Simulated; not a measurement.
# C₂H₄ClN: a spread of methods and bases

How do the results and run time of C₂H₄ClN respond when the settings are drawn wide?

Program: an electronic-structure code, Gaussian basis. Level of theory: the settings change from run to run. These are calculated values, not measurements.

## Step 1: The relaxed structure

The geometry comes from an earlier relaxation with PBE0-D4 in a triple-zeta def2 set; it is a stationary point, not always the lowest conformer.

SMILES `N=CCCl`, 8 atoms, charge 0, spin multiplicity 1.

Atoms are counted from 1 here; the program's logs count them from 0.

Bond lengths: N1–C2 1.256 Å, N1–H5 1.024 Å, C2–C3 1.501 Å, C2–H6 1.096 Å, C3–Cl4 1.769 Å, C3–H7 1.092 Å, C3–H8 1.092 Å. Angles: C2–N1–H5 110.2°, N1–C2–C3 128.8°, N1–C2–H6 118.4°, C3–C2–H6 112.8°, C2–C3–Cl4 113.6°, C2–C3–H7 109.8°, C2–C3–H8 109.8°, Cl4–C3–H7 107.8°, Cl4–C3–H8 107.8°, H7–C3–H8 107.9°.

## Step 2: r2SCAN/def2-mTZVPP

This run has density fitting with cc-pVTZ-jkfit, the search for lower states set to light.

File in.yaml:

```yaml
crystal:
  periodic: [false, false, false]
  atoms:
    - {symbol: N, position_ang: [-0.661438, 1.516557, -0.216376]}
    - {symbol: C, position_ang: [0.076246, 0.694530, 0.382176]}
    - {symbol: C, position_ang: [0.320548, -0.753060, 0.069083]}
    - {symbol: Cl, position_ang: [-0.573693, -1.333725, -1.342706]}
    - {symbol: H, position_ang: [-1.123017, 1.065097, -1.011072]}
    - {symbol: H, position_ang: [0.636477, 1.039435, 1.258380]}
    - {symbol: H, position_ang: [0.033010, -1.369618, 0.923447]}
    - {symbol: H, position_ang: [1.383965, -0.916218, -0.118733]}
basis:
  gaussian: {orbitals: def2-mTZVPP, fitting: {mean_field: cc-pVTZ-jkfit}}
hamiltonian: {xc: {name: r2SCAN}}
scf: {lower_state_search: light}
output: {forces: true}
```

The run is started by

```bash
$ dft run in.yaml --threads 2 --pin off --events-out ev --progress --plain --max-ram 4352MiB
```

Log (excerpt; [...] marks lines left out):

```text
Functional definition: r2SCAN
  name "r2SCAN"
  cite "Furness, Kaplan, Ning, Perdew & Sun, J. Phys. Chem. Lett. 11, 8208 (2020) doi:10.1021/acs.jpclett.0c02405"
  cite "Furness, Kaplan, Ning, Perdew & Sun, J. Phys. Chem. Lett. 11, 9248 (2020) doi:10.1021/acs.jpclett.0c03077"
  parent r2scan
[...]
478 factors; integrals over basis functions are off by at most 1.9e-1 eV
[...]
mean field -16149.75265509 eV, -593.4924633790 hartree, gradient 5.3e-5 eV, S^2 0.000000; 0 other end points of the search recorded, 0 dependent functions left out
[...]
reference -16149.75266288 eV, -593.4924636653 hartree; 20, 20 occupied and 89, 89 virtual orbitals, 478 factors
Total energy: -16149.75266288 eV, -593.4924636653 hartree
Atom 0 at    -0.661438     1.516557    -0.216376 Å, force    -0.189607     0.340974    -0.097454 eV/Å
Atom 1 at     0.076246     0.694530     0.382176 Å, force     0.153689    -0.127017     0.143967 eV/Å
Atom 2 at     0.320548    -0.753060     0.069083 Å, force     0.254833     0.055544     0.354678 eV/Å
Atom 3 at    -0.573693    -1.333725    -1.342706 Å, force    -0.266206    -0.176779    -0.421995 eV/Å
Atom 4 at    -1.123017     1.065097    -1.011072 Å, force    -0.041047    -0.053454    -0.076454 eV/Å
Atom 5 at     0.636477     1.039435     1.258380 Å, force     0.035764     0.006486     0.049198 eV/Å
Atom 6 at     0.033010    -1.369618     0.923447 Å, force    -0.001048    -0.032019     0.045105 eV/Å
Atom 7 at     1.383965    -0.916218    -0.118733 Å, force     0.053620    -0.013736     0.002955 eV/Å
Dipole moment:     0.311706    -0.334619     0.258471 e Å
```

Wall time 2.4 s (2 threads of Arm Neoverse V1, shared host).

Largest force 0.529 eV/Å, dipole 2.52 D.

## Step 3: B3LYP/6-31G

Set apart from the defaults: density fitting with def2-universal-jkfit, D3(BJ) dispersion, the search for lower states set to light.

Edit in.yaml of step 2 so:

```diff
@@ -12,4 +12,4 @@
 basis:
-  gaussian: {orbitals: def2-mTZVPP, fitting: {mean_field: cc-pVTZ-jkfit}}
-hamiltonian: {xc: {name: r2SCAN}}
+  gaussian: {orbitals: 6-31G, fitting: {mean_field: def2-universal-jkfit}}
+hamiltonian: {xc: {name: B3LYP}, dispersion: d3bj}
 scf: {lower_state_search: light}
```

Launched as before.

Log (excerpt; [...] marks lines left out):

```text
Functional definition: B3LYP
  name "B3LYP"
  cite "Stephens, Devlin, Chabalowski & Frisch, J. Phys. Chem. 98, 11623 (1994) doi:10.1021/j100096a001"
  cite "Becke, Phys. Rev. A 38, 3098 (1988) doi:10.1103/PhysRevA.38.3098"
  cite "Lee, Yang & Parr, Phys. Rev. B 37, 785 (1988) doi:10.1103/PhysRevB.37.785"
  cite "Vosko, Wilk & Nusair, Can. J. Phys. 58, 1200 (1980) doi:10.1139/p80-159"
[...]
427 factors; integrals over basis functions are off by at most 4.1e-2 eV
[...]
mean field -16149.36980697 eV, -593.4783939700 hartree, gradient 2.7e-5 eV, S^2 0.000000; 0 other end points of the search recorded, 0 dependent functions left out
[...]
reference -16149.36998897 eV, -593.4784006586 hartree; 20, 20 occupied and 28, 28 virtual orbitals, 427 factors
Total energy: -16149.65091413 eV, -593.4887244677 hartree
Atom 0 at    -0.661438     1.516557    -0.216376 Å, force    -0.716181     0.900443    -0.536593 eV/Å
Atom 1 at     0.076246     0.694530     0.382176 Å, force     1.020564    -0.544705     1.085871 eV/Å
Atom 2 at     0.320548    -0.753060     0.069083 Å, force     1.127422     0.301980     1.593005 eV/Å
Atom 3 at    -0.573693    -1.333725    -1.342706 Å, force    -1.079400    -0.783739    -1.740174 eV/Å
Atom 4 at    -1.123017     1.065097    -1.011072 Å, force    -0.400753     0.184174    -0.439317 eV/Å
Atom 5 at     0.636477     1.039435     1.258380 Å, force    -0.031163    -0.027048    -0.052142 eV/Å
Atom 6 at     0.033010    -1.369618     0.923447 Å, force     0.015697    -0.023598     0.063224 eV/Å
Atom 7 at     1.383965    -0.916218    -0.118733 Å, force     0.063813    -0.007508     0.026127 eV/Å
Dipole moment:     0.318983    -0.349105     0.261606 e Å
```

Run time: 0.7 s. Hardware: 2 threads of Arm Neoverse V1, shared host.

Largest force 2.193 eV/Å, dipole 2.60 D.

## Step 4: wB97M-V/pcseg-2

Options: charge +1, multiplicity 2, restricted open-shell orbitals, high accuracy.

Edit in.yaml of step 3 so:

```diff
@@ -12,5 +12,6 @@
 basis:
-  gaussian: {orbitals: 6-31G, fitting: {mean_field: def2-universal-jkfit}}
-hamiltonian: {xc: {name: B3LYP}, dispersion: d3bj}
-scf: {lower_state_search: light}
-output: {forces: true}
+  gaussian: {orbitals: pcseg-2}
+total_charge: 1
+magnetization: {spin_polarized: false, initial_magnetization: 1}
+hamiltonian: {xc: {name: wB97M-V}}
+accuracy: high
```

The command is unchanged.

Log (excerpt; [...] marks lines left out):

```text
Functional definition: wB97M-V
  name "wB97M-V"
  cite "Mardirossian & Head-Gordon, J. Chem. Phys. 144, 214110 (2016) doi:10.1063/1.4952647"
  cite "Becke, J. Chem. Phys. 107, 8554 (1997) doi:10.1063/1.475007"
  cite "Vydrov & Van Voorhis, J. Chem. Phys. 133, 244103 (2010) doi:10.1063/1.3521275"
  # Of w^i u^j: cxij and so on, Table III.
[...]
  gx(w, u) = 1 - cx + cx01*u + cx10*w
  gss(w, u) = css00 + css04*u^4 + css10*w + css20*w^2 + css43*w^4*u^3
  gos(w, u) = cos00 + cos10*w + (cos20 + cos21*u)*w^2 + (cos60 + cos61*u)*w^6
[...]
      + integral(e_c_pw_mod_opposite_spin*gos(b97_w_opposite, b97_u_opposite)) + vv10(b, c)
3263 factors; integrals over basis functions are off by at most 4.2e-9 eV
391 factors; integrals over basis functions are off by at most 2.2e-9 eV
[...]
mean field -16140.36925964 eV, -593.1476299565 hartree, gradient 5.9e-8 eV, S^2 0.750000; 8 other end points of the search recorded, 0 dependent functions left out
reference -16140.36926457 eV, -593.1476301378 hartree; 20, 19 occupied and 160, 161 virtual orbitals, 3263 factors
Total energy: -16140.36926457 eV, -593.1476301378 hartree
```

Run time: 2.4 min. Hardware: 2 threads of Arm Neoverse V1, shared host; peak memory 1.6 GiB.

## Step 5: BLYP/x2c-TZVPPall

Edit in.yaml of step 4 so:

```diff
@@ -12,6 +12,4 @@
 basis:
-  gaussian: {orbitals: pcseg-2}
-total_charge: 1
-magnetization: {spin_polarized: false, initial_magnetization: 1}
-hamiltonian: {xc: {name: wB97M-V}}
-accuracy: high
+  gaussian: {orbitals: x2c-TZVPPall}
+hamiltonian: {xc: {name: BLYP}}
+output: {forces: true}
```

Same command.

Log (excerpt; [...] marks lines left out):

```text
Functional definition: BLYP
  name "BLYP"
  cite "Becke, Phys. Rev. A 38, 3098 (1988) doi:10.1103/PhysRevA.38.3098"
  cite "Lee, Yang & Parr, Phys. Rev. B 37, 785 (1988) doi:10.1103/PhysRevB.37.785"
[...]
1048 factors; their error is unknown
[...]
mean field -16192.06598475 eV, -595.0474495630 hartree, gradient 2.3e-5 eV, S^2 0.000000; 0 other end points of the search recorded, 0 dependent functions left out
[...]
reference -16192.06629820 eV, -595.0474610821 hartree; 20, 20 occupied and 171, 171 virtual orbitals, 1048 factors
Total energy: -16192.06629820 eV, -595.0474610821 hartree
Relativity: scalar
Atom 0 at    -0.661438     1.516557    -0.216376 Å, force    -0.420405     0.812315    -0.191553 eV/Å
Atom 1 at     0.076246     0.694530     0.382176 Å, force     0.408942    -0.192529     0.446318 eV/Å
Atom 2 at     0.320548    -0.753060     0.069083 Å, force     0.339909    -0.072643     0.409183 eV/Å
Atom 3 at    -0.573693    -1.333725    -1.342706 Å, force    -0.407981    -0.370164    -0.689906 eV/Å
Atom 4 at    -1.123017     1.065097    -1.011072 Å, force    -0.185310    -0.081278    -0.275550 eV/Å
Atom 5 at     0.636477     1.039435     1.258380 Å, force     0.101808     0.052821     0.154957 eV/Å
Atom 6 at     0.033010    -1.369618     0.923447 Å, force    -0.006513    -0.103776     0.141175 eV/Å
Atom 7 at     1.383965    -0.916218    -0.118733 Å, force     0.169550    -0.044747     0.005377 eV/Å
Dipole moment:     0.285434    -0.348958     0.218178 e Å
```

It took 3.2 s on 2 threads of Arm Neoverse V1, shared host.

Largest force 0.934 eV/Å, dipole 2.41 D.

## Step 6: revPBE/def2-TZVPD

Set apart from the defaults: multiplicity 3, D4 dispersion.

Edit in.yaml of step 5 so:

```diff
@@ -12,4 +12,5 @@
 basis:
-  gaussian: {orbitals: x2c-TZVPPall}
-hamiltonian: {xc: {name: BLYP}}
+  gaussian: {orbitals: def2-TZVPD}
+magnetization: {spin_polarized: true, initial_magnetization: 2}
+hamiltonian: {xc: {name: revPBE}, dispersion: d4}
 output: {forces: true}
```

Launched as before.

Log (excerpt; [...] marks lines left out):

```text
Functional definition: revPBE
  name "revPBE"
  cite "Zhang & Yang, Phys. Rev. Lett. 80, 890 (1998) doi:10.1103/PhysRevLett.80.890"
  cite "Perdew, Burke & Ernzerhof, Phys. Rev. Lett. 77, 3865 (1996) doi:10.1103/PhysRevLett.77.3865"
[...]
1011 factors; their error is unknown
[...]
mean field -16145.16834020 eV, -593.3239929143 hartree, gradient 2.6e-5 eV, S^2 2.004696; 6 other end points of the search recorded, 0 dependent functions left out
[...]
reference -16145.16841224 eV, -593.3239955617 hartree; 21, 19 occupied and 172, 174 virtual orbitals, 1011 factors
Total energy: -16145.67458102 eV, -593.3425969211 hartree
Atom 0 at    -0.661438     1.516557    -0.216376 Å, force    -3.056970     0.648908    -3.679938 eV/Å
Atom 1 at     0.076246     0.694530     0.382176 Å, force     3.911958    -1.440422     4.443775 eV/Å
Atom 2 at     0.320548    -0.753060     0.069083 Å, force     0.088102     0.107395     0.161231 eV/Å
Atom 3 at    -0.573693    -1.333725    -1.342706 Å, force    -0.298285    -0.258289    -0.499072 eV/Å
Atom 4 at    -1.123017     1.065097    -1.011072 Å, force    -1.026006     1.638353    -0.617161 eV/Å
Atom 5 at     0.636477     1.039435     1.258380 Å, force     0.201170    -0.171288     0.186163 eV/Å
Atom 6 at     0.033010    -1.369618     0.923447 Å, force    -0.202263    -0.360420     0.227918 eV/Å
Atom 7 at     1.383965    -0.916218    -0.118733 Å, force     0.382294    -0.164235    -0.222917 eV/Å
Dipole moment:     0.131962    -0.058962     0.145408 e Å
```

It took 16 s on 2 threads of Arm Neoverse V1, shared host; peak memory 0.51 GiB.

Largest force 6.093 eV/Å, dipole 0.98 D, ⟨S²⟩ 2.005.

(Continued in part 2 of 2.)
